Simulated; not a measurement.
# LiH2+ (triplet): from Hartree-Fock to the top rungs at scale of all distances = 1.140, cc-pVQZ

Aim: climb from Hartree-Fock through coupled cluster for LiH2+ (triplet) at one geometry and basis, and see what each rung misses.

Method: cc-pVQZ, core rule «outside noble gas», up to 1 orbitals frozen; program: unnamed code, Gaussian basis.

To be run: UHF; CCSD(T) on ROHF; CCSD(T) on UHF; Full CI; Full CI in the symmetry of the determinant.

22 further runs of the same task are left out: 20 that didn't finish, 2 set aside as unsound or not needed. Runs told in other sessions of the task aren't counted.

## (1) What is computed

The geometry derives from a PBE0/def2-TZVP stationary point (not a proven minimum). All distances are scaled together.

3 atoms, charge 1, spin multiplicity 3.

Atoms are counted from 1 here; the program's logs count them from 0.

No contacts short enough for the rule that draws bonds.

Coordinates:

| atom | x (Å) | y (Å) | z (Å) |
| --- | --- | --- | --- |
| Li1 | 0.00000 | 0.00000 | 0.00000 |
| H2 | 0.00000 | 0.00000 | -2.59081 |
| H3 | 0.00000 | 0.00000 | 2.59081 |

In the tables R marks a restricted open-shell determinant and U an unrestricted one; energies count from the table's Hartree-Fock row.

## (2) UHF

Input file in.yaml:

```yaml
crystal:
  periodic: [false, false, false]
  atoms:
    - {symbol: Li, position_ang: [0.000000, 0.000000, 0.000000]}
    - {symbol: H, position_ang: [0.000000, 0.000000, -2.590811]}
    - {symbol: H, position_ang: [0.000000, 0.000000, 2.590811]}
basis:
  gaussian: {orbitals: cc-pVQZ}
total_charge: 1
magnetization: {spin_polarized: true, initial_magnetization: 2}
hamiltonian: {xc: hf}
output: {orbitals: {seedname: orbitals}}
```

Run with:

```sh
> dft run in.yaml --threads 1 --pin off --events-out ev --progress --plain --max-ram 2393MiB
```

Log:

```text
Functional definition: HF
  name "HF"
  cite "Fock, Z. Phys. 61, 126 (1930) doi:10.1007/BF01340294"
  parent pbe
  exchange = exact_x
  correlation = 0
318 factors; their error is unknown
mean field evaluation 1: about -224.0296 eV, gradient 3.8e0 eV
mean field evaluation 2: about -224.2937 eV, gradient 1.4e0 eV
mean field evaluation 4: about -224.3335 eV, gradient 1.3e-1 eV
mean field evaluation 8: about -224.3305 eV, gradient 1.0e-4 eV
mean field -224.33045365 eV, -8.2439921151 hartree, gradient 8.7e-6 eV, S^2 2.000000; 0 other end points of the search recorded, 0 dependent functions left out
reference -224.33045365 eV, -8.2439921151 hartree; 3, 1 occupied and 112, 114 virtual orbitals, 318 factors
Total energy: -224.33045365 eV, -8.2439921151 hartree
```

Wall time 0.21 s (1 thread of Arm Neoverse V2, shared host).

From the report: ⟨S²⟩ of the determinant 2.000 (pure triplet: 2.00).

## (3) CCSD(T) on ROHF

in.yaml, as its differences from that of step 2:

```diff
@@ -9,4 +9,3 @@
 total_charge: 1
-magnetization: {spin_polarized: true, initial_magnetization: 2}
-hamiltonian: {xc: hf}
-output: {orbitals: {seedname: orbitals}}
+magnetization: {spin_polarized: false, initial_magnetization: 2}
+correlation: {method: ccsd_t, electrons: outside_noble_gas}
```

Same command.

Log (excerpt; [...] marks lines left out):

```text
Functional definition: HF
  name "HF"
  cite "Fock, Z. Phys. 61, 126 (1930) doi:10.1007/BF01340294"
  parent pbe
[...]
630 factors; integrals over basis functions are off by at most 1.3e-3 eV
[...]
mean field -224.33044888 eV, -8.2439919398 hartree, gradient 1.1e-6 eV, S^2 2.000000; 0 other end points of the search recorded, 0 dependent functions left out
1 core orbitals not correlated: weight in the atoms' cores, before any rotation towards them, 1.000 or more for the frozen orbitals, at most 0.000 for the correlated occupied ones
reference -224.33044888 eV, -8.2439919398 hartree; 2, 0 occupied and 112, 114 virtual orbitals, 630 factors
second order -0.00033778 eV of doubles, -0.00000000 eV of singles
cycle   1  -0.00047231 eV  change   -1.3e-4 eV  update   1.2e-3
[...]
cycle   5  -0.00057174 eV  change    2.6e-9 eV  update   6.8e-7
perturbative correction 0.00000000 eV, 0.0000000000 hartree
Total energy: -224.33102062 eV, -8.2440129509 hartree
```

Run time: 2.8 s. Hardware: 1 thread of Arm Neoverse V2, shared host; peak memory 0.68 GiB.

From the report: correlation -0.0006 eV; T1 0.000; largest double amplitude 0.00.

## (4) CCSD(T) on UHF

in.yaml, as its differences from that of step 3:

```diff
@@ -9,3 +9,3 @@
 total_charge: 1
-magnetization: {spin_polarized: false, initial_magnetization: 2}
+magnetization: {spin_polarized: true, initial_magnetization: 2}
 correlation: {method: ccsd_t, electrons: outside_noble_gas}
```

Launched as before.

Log (excerpt; [...] marks lines left out):

```text
Functional definition: HF
  name "HF"
  cite "Fock, Z. Phys. 61, 126 (1930) doi:10.1007/BF01340294"
  parent pbe
[...]
630 factors; integrals over basis functions are off by at most 1.3e-3 eV
[...]
mean field -224.33045303 eV, -8.2439920922 hartree, gradient 6.3e-7 eV, S^2 2.000000; 0 other end points of the search recorded, 0 dependent functions left out
1 core orbitals not correlated: weight in the atoms' cores, before any rotation towards them, 1.000 or more for the frozen orbitals, at most 0.000 for the correlated occupied ones
reference -224.33045303 eV, -8.2439920922 hartree; 2, 0 occupied and 112, 114 virtual orbitals, 630 factors
second order -0.00033780 eV of doubles, -0.00000000 eV of singles
cycle   1  -0.00047234 eV  change   -1.3e-4 eV  update   1.2e-3
[...]
cycle   5  -0.00057177 eV  change    2.6e-9 eV  update   6.8e-7
perturbative correction 0.00000000 eV, 0.0000000000 hartree
Total energy: -224.33102480 eV, -8.2440131044 hartree
```

Wall time 2.6 s (1 thread of Arm Neoverse V2, shared host); peak memory 0.68 GiB.

From the report: ⟨S²⟩ of the determinant 2.000 (pure triplet: 2.00); correlation -0.0006 eV; T1 0.000; largest double amplitude 0.00.

## (5) Full CI

in.yaml, as its differences from that of step 4:

```diff
@@ -9,3 +9,3 @@
 total_charge: 1
-magnetization: {spin_polarized: true, initial_magnetization: 2}
-correlation: {method: ccsd_t, electrons: outside_noble_gas}
+magnetization: {spin_polarized: false, initial_magnetization: 2}
+correlation: {method: fci, electrons: outside_noble_gas}
```

Same command.

Log:

```text
Functional definition: HF
  name "HF"
  cite "Fock, Z. Phys. 61, 126 (1930) doi:10.1007/BF01340294"
  parent pbe
  exchange = exact_x
  correlation = 0
1306 factors; integrals over basis functions are off by at most 1.7e-7 eV
mean field evaluation 1: about -223.6837 eV, gradient 5.7e0 eV
mean field evaluation 2: about -223.6837 eV, gradient 5.7e0 eV
mean field evaluation 4: about -224.3271 eV, gradient 4.6e-1 eV
mean field evaluation 8: about -224.3304 eV, gradient 2.2e-2 eV
mean field -224.33044895 eV, -8.2439919422 hartree, gradient 1.1e-6 eV, S^2 2.000000; 0 other end points of the search recorded, 0 dependent functions left out
mean field evaluation 16: about -224.0263 eV, gradient 3.8e0 eV
1 core orbitals not correlated: weight in the atoms' cores, before any rotation towards them, 1.000 or more for the frozen orbitals, at most 0.000 for the correlated occupied ones
reference -224.33044895 eV, -8.2439919422 hartree; 2, 0 occupied and 112, 114 virtual orbitals, 1306 factors
Error: with vectors over 1944 determinants and the model space of their search the run needs 2.97 GiB of the host's memory, and 2.33 GiB are given
refused for memory
```

Run time: 5.5 s. Hardware: 1 thread of Arm Neoverse V2, shared host; peak memory 0.64 GiB.

The run was refused for memory; it gives no energy for the table.

## (6) Full CI in the symmetry of the determinant

in.yaml, as its differences from that of step 5:

```diff
@@ -7,3 +7,3 @@
 basis:
-  gaussian: {orbitals: cc-pVQZ}
+  gaussian: {orbitals: cc-pVQZ, occupation: {up: {"Ag": 2, "B1u": 1}, down: {"Ag": 1}}}
 total_charge: 1
```

The command is unchanged.

Log:

```text
Functional definition: HF
  name "HF"
  cite "Fock, Z. Phys. 61, 126 (1930) doi:10.1007/BF01340294"
  parent pbe
  exchange = exact_x
  correlation = 0
1306 factors; integrals over basis functions are off by at most 1.7e-7 eV
mean field evaluation 1: about -223.6837 eV, gradient 5.7e0 eV
mean field evaluation 2: about -224.3229 eV, gradient 6.8e-1 eV
mean field evaluation 4: about -224.3304 eV, gradient 5.9e-3 eV
mean field -224.33044895 eV, -8.2439919422 hartree, gradient 5.9e-6 eV, S^2 2.000000; 0 other end points of the search recorded, 0 dependent functions left out
mean field evaluation 8: about -224.0262 eV, gradient 3.8e0 eV
1 core orbitals not correlated: weight in the atoms' cores, before any rotation towards them, 1.000 or more for the frozen orbitals, at most 0.000 for the correlated occupied ones
reference -224.33044895 eV, -8.2439919422 hartree; 2, 0 occupied and 112, 114 virtual orbitals, 1306 factors
Error: with vectors over 1944 determinants and the model space of their search the run needs 2.97 GiB of the host's memory, and 2.33 GiB are given
refused for memory
```

It took 5 s on 1 thread of Arm Neoverse V2, shared host; peak memory 0.64 GiB.

The run was refused for memory; it gives no energy for the table.

## (7) Misses and costs

Rows without a time are mean-field rows or come out of runs for another level: lower rungs of the coupled-cluster runs, or the Hartree-Fock search.

Differences are taken before rounding.

| method | energy from the lowest ROHF (meV) | from RCCSD(T) (meV) | time |
| --- | --- | --- | --- |
| ROHF | 0.00 | +0.57 |  |
| UHF | 0.00 | +0.57 |  |
| RMP2 | -0.34 | +0.23 |  |
| UMP2 | -0.34 | +0.23 |  |
| RCCSD | -0.57 | 0.00 |  |
| UCCSD | -0.58 | 0.00 |  |
| RCCSD(T) | -0.57 | 0 | 2.8 s |
| UCCSD(T) | -0.58 | 0.00 | 2.6 s |

## (8) Summary of results

```
                    quantity       value
RCCSD(T) from the ROHF energy  -0.0006 eV
          RMP2 from RCCSD(T)   +0.23 meV
          UMP2 from RCCSD(T)   +0.23 meV
         RCCSD from RCCSD(T)    0.00 meV
      UCCSD(T) from RCCSD(T)    0.00 meV
               T1 diagnostic       0.000
```

What this shows: UCCSD(T) lands 0.00 meV from the yardstick (0.7 % of the correlation energy). With two correlated electrons CCSD is exact in the basis.
